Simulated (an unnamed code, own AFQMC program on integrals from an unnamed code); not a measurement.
# NH4+ (triplet): AFQMC on the coupled-cluster ladder, 6-31G

How near does AFQMC come to the top of the ladder for NH4+ (triplet)?

Method: 6-31G, frozen cores; program: unnamed code, Gaussian basis, and an in-house AFQMC program on its integrals; all values are calculated.

The runs, in order: Full CI; PBE (unrestricted); r2SCAN (unrestricted); PBE0 (unrestricted); B3LYP (unrestricted); wB97M-V (unrestricted); B2PLYP (unrestricted); CCSD(T) on UHF; Full CI; Full CI (quintet); CCSDT(Q) on UHF; CCSDTQ on UHF; CCSD(T) on UHF; MP2 on UHF; Phaseless AFQMC, CISD trial on UHF; Phaseless AFQMC, first-order trial on UHF.

1 further run of the same task is left out (it didn't finish).

## (1) The geometry

The geometry is a PBE0/def2-TZVP stationary point (not a proven minimum) of the parent state, kept for this charge and spin.

5 atoms, charge 1, spin multiplicity 3.

Atoms are counted from 1 here; the program's logs count them from 0.

Bond lengths: N1–H2 1.024 Å, N1–H3 1.024 Å, N1–H4 1.024 Å, N1–H5 1.024 Å. Angles: H2–N1–H3 109.5°, H2–N1–H4 109.5°, H2–N1–H5 109.5°, H3–N1–H4 109.5°, H3–N1–H5 109.5°, H4–N1–H5 109.5°.

## (2) Full CI

File in.yaml:

```yaml
crystal:
  periodic: [false, false, false]
  atoms:
    - {symbol: N, position_ang: [0.000000, 0.000000, 0.000000]}
    - {symbol: H, position_ang: [0.590343, 0.592302, 0.590214]}
    - {symbol: H, position_ang: [-0.592921, -0.588246, 0.591684]}
    - {symbol: H, position_ang: [-0.588983, 0.589598, -0.594267]}
    - {symbol: H, position_ang: [0.591561, -0.593654, -0.587631]}
basis:
  gaussian: {orbitals: 6-31G}
total_charge: 1
magnetization: {spin_polarized: false, initial_magnetization: 2}
correlation: {method: fci, electrons: outside_noble_gas}
```

Command:

```bash
> dft run in.yaml --threads 1 --pin off --events-out ev --progress --plain --max-ram 1843MiB
```

Standard output, shortened:

```text
Functional definition: HF
  name "HF"
  cite "Fock, Z. Phys. 61, 126 (1930) doi:10.1007/BF01340294"
  parent pbe
[...]
398 factors; integrals over basis functions are off by at most 2.7e-8 eV
[...]
mean field -1523.46374920 eV, -55.9862601424 hartree, gradient 3.1e-6 eV, S^2 2.000000; 8 other end points of the search recorded, 0 dependent functions left out
[...]
determinant -1522.95482514 eV, -55.9675575282 hartree, with singles and doubles -1526.47861216 eV, -56.0970543124 hartree
determinant -1522.72430787 eV, -55.9590861745 hartree, with singles and doubles -1526.37055766 eV, -56.0930833830 hartree
determinant -1522.95482514 eV, -55.9675575282 hartree, with singles and doubles -1526.48241167 eV, -56.0971939418 hartree
determinant -1522.72430787 eV, -55.9590861745 hartree, with singles and doubles -1526.37193060 eV, -56.0931338374 hartree
1 core orbitals not correlated: weight in the atoms' cores, before any rotation towards them, 1.000 or more for the frozen orbitals, at most 0.000 for the correlated occupied ones
reference -1522.95482514 eV, -55.9675575282 hartree; 5, 3 occupied and 11, 13 virtual orbitals, 398 factors
state -1526.63275557 eV, -56.1027189785 hartree
Total energy: -1526.63275557 eV, -56.1027189785 hartree
```

Run time: 7 s. Hardware: 1 thread of Intel Xeon 6975P-C (Granite Rapids), shared host.

From the report: 827,904 determinants, symmetry B1.

## (3) PBE (unrestricted)

Edit in.yaml of step 2 so:

```diff
@@ -11,3 +11,4 @@
 total_charge: 1
-magnetization: {spin_polarized: false, initial_magnetization: 2}
-correlation: {method: fci, electrons: outside_noble_gas}
+magnetization: {spin_polarized: true, initial_magnetization: 2}
+hamiltonian: {xc: {name: PBE}}
+output: {orbitals: {seedname: orbitals}}
```

Launched as before.

Standard output:

```text
Functional definition: PBE
  name "PBE"
  cite "Perdew, Burke & Ernzerhof, Phys. Rev. Lett. 77, 3865 (1996) doi:10.1103/PhysRevLett.77.3865"
  parent pbe
  parameter kappa = 0.804
  parameter beta = 0.06672455060314922
  exchange = pbe_x(kappa = kappa, mu = beta*pi^2/3)
  correlation = pbe_c(beta = beta)
260 factors; integrals over basis functions are off by at most 2.3e-4 eV
mean field evaluation 1: about -1523.2428 eV, gradient 4.3e1 eV
mean field evaluation 2: about -1517.2562 eV, gradient 5.5e1 eV
mean field evaluation 4: about -1529.8184 eV, gradient 1.0e1 eV
mean field evaluation 8: about -1531.1433 eV, gradient 7.2e-2 eV
mean field evaluation 16: about -1531.1433 eV, gradient 1.2e-4 eV
mean field evaluation 32: about -1531.1433 eV, gradient 2.3e-3 eV
mean field evaluation 64: about -1531.2070 eV, gradient 1.3e0 eV
mean field -1531.24010172 eV, -56.2720358265 hartree, gradient 1.8e-5 eV, S^2 2.001100; 10 other end points of the search recorded, 0 dependent functions left out
reference -1531.24012105 eV, -56.2720365368 hartree; 6, 4 occupied and 11, 13 virtual orbitals, 260 factors
Total energy: -1531.24012105 eV, -56.2720365368 hartree
```

Wall time 1.2 s (1 thread of Intel Xeon 6975P-C (Granite Rapids), shared host).

From the report: ⟨S²⟩ of the determinant 2.001 (pure triplet: 2.00).

## (4) r2SCAN (unrestricted)

Edit in.yaml of step 3 so:

```diff
@@ -12,3 +12,2 @@
 magnetization: {spin_polarized: true, initial_magnetization: 2}
-hamiltonian: {xc: {name: PBE}}
-output: {orbitals: {seedname: orbitals}}
+hamiltonian: {xc: {name: r2SCAN}}
```

Same command.

Standard output, shortened:

```text
Functional definition: r2SCAN
  name "r2SCAN"
  cite "Furness, Kaplan, Ning, Perdew & Sun, J. Phys. Chem. Lett. 11, 8208 (2020) doi:10.1021/acs.jpclett.0c02405"
  cite "Furness, Kaplan, Ning, Perdew & Sun, J. Phys. Chem. Lett. 11, 9248 (2020) doi:10.1021/acs.jpclett.0c03077"
  parent r2scan
[...]
260 factors; integrals over basis functions are off by at most 2.3e-4 eV
[...]
mean field -1532.11683114 eV, -56.3042550385 hartree, gradient 1.1e-5 eV, S^2 2.002314; 10 other end points of the search recorded, 0 dependent functions left out
reference -1532.11683729 eV, -56.3042552643 hartree; 6, 4 occupied and 11, 13 virtual orbitals, 260 factors
Total energy: -1532.11683729 eV, -56.3042552643 hartree
```

Run time: 2 s. Hardware: 1 thread of Intel Xeon 6975P-C (Granite Rapids), shared host.

From the report: ⟨S²⟩ of the determinant 2.002 (pure triplet: 2.00).

## (5) PBE0 (unrestricted)

Edit in.yaml of step 4 so:

```diff
@@ -12,2 +12,3 @@
 magnetization: {spin_polarized: true, initial_magnetization: 2}
-hamiltonian: {xc: {name: r2SCAN}}
+hamiltonian: {xc: {name: PBE0}}
+output: {orbitals: {seedname: orbitals}}
```

Launched as before.

Standard output, shortened:

```text
Functional definition: PBE0
  name "PBE0"
  cite "Adamo & Barone, J. Chem. Phys. 110, 6158 (1999) doi:10.1063/1.478522"
  cite "Perdew, Burke & Ernzerhof, Phys. Rev. Lett. 77, 3865 (1996) doi:10.1103/PhysRevLett.77.3865"
  parent pbe
[...]
260 factors; integrals over basis functions are off by at most 2.3e-4 eV
[...]
mean field -1531.23720099 eV, -56.2719292264 hartree, gradient 1.6e-5 eV, S^2 2.001527; 4 other end points of the search recorded, 0 dependent functions left out
reference -1531.23721449 eV, -56.2719297226 hartree; 6, 4 occupied and 11, 13 virtual orbitals, 260 factors
Total energy: -1531.23721449 eV, -56.2719297226 hartree
```

Wall time 0.51 s (1 thread of Intel Xeon 6975P-C (Granite Rapids), shared host).

From the report: ⟨S²⟩ of the determinant 2.002 (pure triplet: 2.00).

## (6) B3LYP (unrestricted)

Edit in.yaml of step 5 so:

```diff
@@ -12,3 +12,2 @@
 magnetization: {spin_polarized: true, initial_magnetization: 2}
-hamiltonian: {xc: {name: PBE0}}
-output: {orbitals: {seedname: orbitals}}
+hamiltonian: {xc: {name: B3LYP}}
```

The command is unchanged.

Standard output, shortened:

```text
Functional definition: B3LYP
  name "B3LYP"
  cite "Stephens, Devlin, Chabalowski & Frisch, J. Phys. Chem. 98, 11623 (1994) doi:10.1021/j100096a001"
  cite "Becke, Phys. Rev. A 38, 3098 (1988) doi:10.1103/PhysRevA.38.3098"
  cite "Lee, Yang & Parr, Phys. Rev. B 37, 785 (1988) doi:10.1103/PhysRevB.37.785"
  cite "Vosko, Wilk & Nusair, Can. J. Phys. 58, 1200 (1980) doi:10.1139/p80-159"
[...]
260 factors; integrals over basis functions are off by at most 2.3e-4 eV
[...]
mean field -1533.21011280 eV, -56.3444323981 hartree, gradient 7.2e-6 eV, S^2 2.001380; 6 other end points of the search recorded, 0 dependent functions left out
reference -1533.21025262 eV, -56.3444375364 hartree; 6, 4 occupied and 11, 13 virtual orbitals, 260 factors
Total energy: -1533.21025262 eV, -56.3444375364 hartree
```

Run time: 0.75 s. Hardware: 1 thread of Intel Xeon 6975P-C (Granite Rapids), shared host.

From the report: ⟨S²⟩ of the determinant 2.001 (pure triplet: 2.00).

## (7) wB97M-V (unrestricted)

Edit in.yaml of step 6 so:

```diff
@@ -12,2 +12,3 @@
 magnetization: {spin_polarized: true, initial_magnetization: 2}
-hamiltonian: {xc: {name: B3LYP}}
+hamiltonian: {xc: {name: wB97M-V}}
+output: {orbitals: {seedname: orbitals}}
```

Launched as before.

Standard output, shortened:

```text
Functional definition: wB97M-V
  name "wB97M-V"
  cite "Mardirossian & Head-Gordon, J. Chem. Phys. 144, 214110 (2016) doi:10.1063/1.4952647"
  cite "Becke, J. Chem. Phys. 107, 8554 (1997) doi:10.1063/1.475007"
  cite "Vydrov & Van Voorhis, J. Chem. Phys. 133, 244103 (2010) doi:10.1063/1.3521275"
  # Of w^i u^j: cxij and so on, Table III.
[...]
  gx(w, u) = 1 - cx + cx01*u + cx10*w
  gss(w, u) = css00 + css04*u^4 + css10*w + css20*w^2 + css43*w^4*u^3
  gos(w, u) = cos00 + cos10*w + (cos20 + cos21*u)*w^2 + (cos60 + cos61*u)*w^6
[...]
      + integral(e_c_pw_mod_opposite_spin*gos(b97_w_opposite, b97_u_opposite)) + vv10(b, c)
260 factors; integrals over basis functions are off by at most 2.3e-4 eV
91 factors; integrals over basis functions are off by at most 5.5e-6 eV
[...]
mean field -1531.85472447 eV, -56.2946227958 hartree, gradient 2.2e-5 eV, S^2 2.001697; 3 other end points of the search recorded, 0 dependent functions left out
reference -1531.85474287 eV, -56.2946234719 hartree; 6, 4 occupied and 11, 13 virtual orbitals, 260 factors
Total energy: -1531.85474287 eV, -56.2946234719 hartree
```

Run time: 1.8 s. Hardware: 1 thread of Intel Xeon 6975P-C (Granite Rapids), shared host.

From the report: ⟨S²⟩ of the determinant 2.002 (pure triplet: 2.00).

## (8) B2PLYP (unrestricted)

Edit in.yaml of step 7 so:

```diff
@@ -12,3 +12,3 @@
 magnetization: {spin_polarized: true, initial_magnetization: 2}
-hamiltonian: {xc: {name: wB97M-V}}
-output: {orbitals: {seedname: orbitals}}
+hamiltonian: {xc: {name: B2PLYP}}
+correlation: {electrons: outside_noble_gas}
```

Launched as before.

Standard output, shortened:

```text
Functional definition: B2PLYP
  name "B2PLYP"
  cite "Grimme, J. Chem. Phys. 124, 034108 (2006) doi:10.1063/1.2148954"
  cite "Becke, Phys. Rev. A 38, 3098 (1988) doi:10.1103/PhysRevA.38.3098"
  cite "Lee, Yang & Parr, Phys. Rev. B 37, 785 (1988) doi:10.1103/PhysRevB.37.785"
[...]
260 factors; integrals over basis functions are off by at most 2.3e-4 eV
[...]
mean field -1529.76158519 eV, -56.2177013459 hartree, gradient 2.0e-6 eV, S^2 2.002400; 4 other end points of the search recorded, 0 dependent functions left out
1 core orbitals not correlated: weight in the atoms' cores, before any rotation towards them, 1.000 or more for the frozen orbitals, at most 0.000 for the correlated occupied ones
reference -1529.76166690 eV, -56.2177043489 hartree; 5, 3 occupied and 11, 13 virtual orbitals, 260 factors
second order -3.24286868 eV of doubles, -0.00000000 eV of singles
Total energy: -1530.63724144 eV, -56.2498811198 hartree
```

It took 0.6 s on 1 thread of Intel Xeon 6975P-C (Granite Rapids), shared host.

From the report: ⟨S²⟩ of the determinant 2.002 (pure triplet: 2.00).

## (9) CCSD(T) on UHF

Edit in.yaml of step 8 so:

```diff
@@ -12,3 +12,2 @@
 magnetization: {spin_polarized: true, initial_magnetization: 2}
-hamiltonian: {xc: {name: B2PLYP}}
-correlation: {electrons: outside_noble_gas}
+correlation: {method: ccsd_t, electrons: outside_noble_gas, hamiltonian_folder: ham}
```

Same command.

Standard output, shortened:

```text
Functional definition: HF
  name "HF"
  cite "Fock, Z. Phys. 61, 126 (1930) doi:10.1007/BF01340294"
  parent pbe
[...]
260 factors; integrals over basis functions are off by at most 2.3e-4 eV
[...]
mean field -1523.53329381 eV, -55.9888158595 hartree, gradient 3.3e-6 eV, S^2 2.005990; 22 other end points of the search recorded, 0 dependent functions left out
determinant -1523.53329381 eV, -55.9888158595 hartree, with singles and doubles -1526.55277712 eV, -56.0997798244 hartree
determinant -1523.03848428 eV, -55.9706319446 hartree, with singles and doubles -1526.47765406 eV, -56.0970191032 hartree
determinant -1522.77141074 eV, -55.9608171732 hartree, with singles and doubles -1526.36625853 eV, -56.0929253926 hartree
determinant -1521.80141367 eV, -55.9251704384 hartree, with singles and doubles -1525.77523866 eV, -56.0712058132 hartree
[...]
determinant -1520.20994048 eV, -55.8666848773 hartree, with singles and doubles -1523.23894291 eV, -55.9779986633 hartree
determinant -1523.53329381 eV, -55.9888158595 hartree, with singles and doubles -1526.55801119 eV, -56.0999721729 hartree
determinant -1523.03848428 eV, -55.9706319446 hartree, with singles and doubles -1526.48142788 eV, -56.0971577882 hartree
determinant -1522.77141074 eV, -55.9608171732 hartree, with singles and doubles -1526.36779477 eV, -56.0929818487 hartree
1 core orbitals not correlated: weight in the atoms' cores, before any rotation towards them, 1.000 or more for the frozen orbitals, at most 0.000 for the correlated occupied ones
reference -1523.53329381 eV, -55.9888158595 hartree; 5, 3 occupied and 11, 13 virtual orbitals, 260 factors
second order -2.54898023 eV of doubles, -0.00000000 eV of singles
cycle   1  -3.02471690 eV  change    4.8e-7 eV  update   9.2e-7
perturbative correction -0.04115752 eV, -0.0015125110 hartree
Total energy: -1526.59916823 eV, -56.1014846663 hartree
```

It took 0.75 s on 1 thread of Intel Xeon 6975P-C (Granite Rapids), shared host.

From the report: ⟨S²⟩ of the determinant 2.006 (pure triplet: 2.00); correlation -3.0659 eV; T1 0.042; largest double amplitude 0.07.

This run also writes the integrals to the folder ham.

## (10) Full CI

File in.yaml:

```yaml
hamiltonian:
  integrals:
    folder: ../ham
correlation: {method: fci}
```

Same command.

Standard output:

```text
Functional definition: HF
  name "HF"
  cite "Fock, Z. Phys. 61, 126 (1930) doi:10.1007/BF01340294"
  parent pbe
  exchange = exact_x
  correlation = 0
reference -1523.53329381 eV, -55.9888158595 hartree; 5, 3 occupied and 11, 13 virtual orbitals, 260 factors
state -1526.63270418 eV, -56.1027170899 hartree
Total energy: -1526.63270418 eV, -56.1027170899 hartree
```

It took 37 s on 1 thread of Intel Xeon 6975P-C (Granite Rapids), shared host; peak memory 0.66 GiB.

From the report: 2,446,080 determinants.

## (11) Full CI (quintet)

File in.yaml:

```yaml
crystal:
  periodic: [false, false, false]
  atoms:
    - {symbol: N, position_ang: [0.000000, 0.000000, 0.000000]}
    - {symbol: H, position_ang: [0.590343, 0.592302, 0.590214]}
    - {symbol: H, position_ang: [-0.592921, -0.588246, 0.591684]}
    - {symbol: H, position_ang: [-0.588983, 0.589598, -0.594267]}
    - {symbol: H, position_ang: [0.591561, -0.593654, -0.587631]}
basis:
  gaussian: {orbitals: 6-31G}
total_charge: 1
magnetization: {spin_polarized: false, initial_magnetization: 4}
correlation: {method: fci, electrons: outside_noble_gas}
```

The command is unchanged.

Standard output, shortened:

```text
Functional definition: HF
  name "HF"
  cite "Fock, Z. Phys. 61, 126 (1930) doi:10.1007/BF01340294"
  parent pbe
[...]
398 factors; integrals over basis functions are off by at most 2.7e-8 eV
[...]
mean field -1508.36263976 eV, -55.4313046062 hartree, gradient 2.8e-6 eV, S^2 6.000000; 10 other end points of the search recorded, 0 dependent functions left out
[...]
determinant -1508.36263976 eV, -55.4313046062 hartree, with singles and doubles -1510.75640144 eV, -55.5192737255 hartree
determinant -1508.36262017 eV, -55.4313038864 hartree, with singles and doubles -1510.75638410 eV, -55.5192730882 hartree
determinant -1507.08028168 eV, -55.3841788161 hartree, with singles and doubles -1510.23564442 eV, -55.5001362579 hartree
determinant -1507.03024865 eV, -55.3823401363 hartree, with singles and doubles -1510.31627155 eV, -55.5030992502 hartree
determinant -1506.27769909 eV, -55.3546844498 hartree, with singles and doubles -1509.53786287 eV, -55.4744932589 hartree
determinant -1508.36263976 eV, -55.4313046062 hartree, with singles and doubles -1510.75682174 eV, -55.5192891713 hartree
determinant -1508.36262017 eV, -55.4313038864 hartree, with singles and doubles -1510.75680481 eV, -55.5192885489 hartree
determinant -1507.08028168 eV, -55.3841788161 hartree, with singles and doubles -1510.28581729 eV, -55.5019800768 hartree
determinant -1507.03024865 eV, -55.3823401363 hartree, with singles and doubles -1510.44150566 eV, -55.5077015191 hartree
1 core orbitals not correlated: weight in the atoms' cores, before any rotation towards them, 1.000 or more for the frozen orbitals, at most 0.000 for the correlated occupied ones
reference -1508.36263976 eV, -55.4313046062 hartree; 6, 2 occupied and 10, 14 virtual orbitals, 398 factors
state -1510.94520987 eV, -55.5262123071 hartree
Total energy: -1510.94520987 eV, -55.5262123071 hartree
```

Run time: 6 s. Hardware: 1 thread of Intel Xeon 6975P-C (Granite Rapids), shared host.

From the report: 240,128 determinants, symmetry B1.

## (12) CCSDT(Q) on UHF

Edit in.yaml of step 11 so:

```diff
@@ -11,3 +11,3 @@
 total_charge: 1
-magnetization: {spin_polarized: false, initial_magnetization: 4}
-correlation: {method: fci, electrons: outside_noble_gas}
+magnetization: {spin_polarized: true, initial_magnetization: 2}
+correlation: {method: ccsdt_q, electrons: outside_noble_gas}
```

Same command.

Standard output, shortened:

```text
Functional definition: HF
  name "HF"
  cite "Fock, Z. Phys. 61, 126 (1930) doi:10.1007/BF01340294"
  parent pbe
[...]
398 factors; integrals over basis functions are off by at most 2.7e-8 eV
[...]
mean field -1523.53336812 eV, -55.9888185905 hartree, gradient 3.2e-6 eV, S^2 2.005989; 22 other end points of the search recorded, 0 dependent functions left out
determinant -1523.53336812 eV, -55.9888185905 hartree, with singles and doubles -1526.55288238 eV, -56.0997836927 hartree
determinant -1523.03860405 eV, -55.9706363463 hartree, with singles and doubles -1526.47777644 eV, -56.0970236005 hartree
determinant -1522.77154359 eV, -55.9608220553 hartree, with singles and doubles -1526.36639036 eV, -56.0929302375 hartree
determinant -1521.80140032 eV, -55.9251699478 hartree, with singles and doubles -1525.77524857 eV, -56.0712061774 hartree
[...]
determinant -1520.20992196 eV, -55.8666841968 hartree, with singles and doubles -1523.23894331 eV, -55.9779986782 hartree
determinant -1523.53336812 eV, -55.9888185905 hartree, with singles and doubles -1526.55811903 eV, -56.0999761361 hartree
determinant -1523.03860405 eV, -55.9706363463 hartree, with singles and doubles -1526.48154827 eV, -56.0971622127 hartree
determinant -1522.77154359 eV, -55.9608220553 hartree, with singles and doubles -1526.36792659 eV, -56.0929866930 hartree
1 core orbitals not correlated: weight in the atoms' cores, before any rotation towards them, 1.000 or more for the frozen orbitals, at most 0.000 for the correlated occupied ones
reference -1523.53336812 eV, -55.9888185905 hartree; 5, 3 occupied and 11, 13 virtual orbitals, 398 factors
second order -2.54904162 eV of doubles, -0.00000000 eV of singles
cycle   1  -2.84030087 eV  change   -2.9e-1 eV  update   4.4e-2
[...]
cycle  20  -3.09087908 eV  change    2.6e-7 eV  update   1.4e-7
perturbative correction -0.00705520 eV, -0.0002592740 hartree
Total energy: -1526.63130241 eV, -56.1026655758 hartree
```

It took 2.5 s on 1 thread of Intel Xeon 6975P-C (Granite Rapids), shared host.

From the report: ⟨S²⟩ of the determinant 2.006 (pure triplet: 2.00); correlation -3.0979 eV; T1 0.067; largest double amplitude 0.17.

## (13) CCSDTQ on UHF

Edit in.yaml of step 12 so:

```diff
@@ -12,2 +12,2 @@
 magnetization: {spin_polarized: true, initial_magnetization: 2}
-correlation: {method: ccsdt_q, electrons: outside_noble_gas}
+correlation: {method: ccsdtq, electrons: outside_noble_gas}
```

Launched as before.

Standard output, shortened:

```text
Functional definition: HF
  name "HF"
  cite "Fock, Z. Phys. 61, 126 (1930) doi:10.1007/BF01340294"
  parent pbe
[...]
398 factors; integrals over basis functions are off by at most 2.7e-8 eV
[...]
mean field -1523.53336812 eV, -55.9888185905 hartree, gradient 3.2e-6 eV, S^2 2.005989; 22 other end points of the search recorded, 0 dependent functions left out
determinant -1523.53336812 eV, -55.9888185905 hartree, with singles and doubles -1526.55288238 eV, -56.0997836927 hartree
determinant -1523.03860405 eV, -55.9706363463 hartree, with singles and doubles -1526.47777644 eV, -56.0970236005 hartree
determinant -1522.77154359 eV, -55.9608220553 hartree, with singles and doubles -1526.36639036 eV, -56.0929302375 hartree
determinant -1521.80140032 eV, -55.9251699478 hartree, with singles and doubles -1525.77524857 eV, -56.0712061774 hartree
[...]
determinant -1520.20992196 eV, -55.8666841968 hartree, with singles and doubles -1523.23894331 eV, -55.9779986782 hartree
determinant -1523.53336812 eV, -55.9888185905 hartree, with singles and doubles -1526.55811903 eV, -56.0999761361 hartree
determinant -1523.03860405 eV, -55.9706363463 hartree, with singles and doubles -1526.48154827 eV, -56.0971622127 hartree
determinant -1522.77154359 eV, -55.9608220553 hartree, with singles and doubles -1526.36792659 eV, -56.0929866930 hartree
1 core orbitals not correlated: weight in the atoms' cores, before any rotation towards them, 1.000 or more for the frozen orbitals, at most 0.000 for the correlated occupied ones
reference -1523.53336812 eV, -55.9888185905 hartree; 5, 3 occupied and 11, 13 virtual orbitals, 398 factors
second order -2.54904162 eV of doubles, -0.00000000 eV of singles
cycle   1  -2.84030087 eV  change   -2.9e-1 eV  update   4.4e-2
[...]
cycle  21  -3.09907677 eV  change   -2.8e-7 eV  update   5.1e-7
Total energy: -1526.63244489 eV, -56.1027075610 hartree
```

Wall time 18 s (1 thread of Intel Xeon 6975P-C (Granite Rapids), shared host).

From the report: ⟨S²⟩ of the determinant 2.006 (pure triplet: 2.00); correlation -3.0991 eV; T1 0.070; largest double amplitude 0.19.

(Continued in part 2 of 2.)
